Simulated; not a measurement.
PtS (P4₂/mmc, No. 131)

Method: HSE06 (plane waves, PAW).

Run with plane-wave cutoff 460 eV, 8×8×4 k mesh (along the axes of the cell as run), Fermi–Dirac smearing 0.01 eV, scalar-relativistic PAW data made under PBE.

Cell (relaxed with PBEsol):

```
CELL_PARAMETERS angstrom
      3.47515     0.00000     0.00000
      0.00000     3.47515     0.00000
      0.00000     0.00000     6.06680
ATOMIC_POSITIONS crystal
  Pt 0.50000 0.00000 0.50000
  Pt 0.00000 0.50000 0.00000
  S  0.00000 0.00000 0.75000
  S  0.00000 0.00000 0.25000
```

```
Property                                                          Result
-------------------------------------------  ---------------------------
band gap                                     1.68 eV (on the SCF k mesh)
smallest direct gap on the k points sampled                      1.84 eV
Γ–Γ gap                                                          5.97 eV
```

Measured, for comparison: band gap 0.8 eV (room temperature, no zero-point or thermal correction; as tabulated in Setten et al. (2017), arXiv:1709.07349).

Note: cell and atoms aren't relaxed at this level (pressure 2.3 GPa).

Spin–orbit coupling is not included.

Computed values are for the static lattice.

Computing time: around 3 core-minutes (rough).
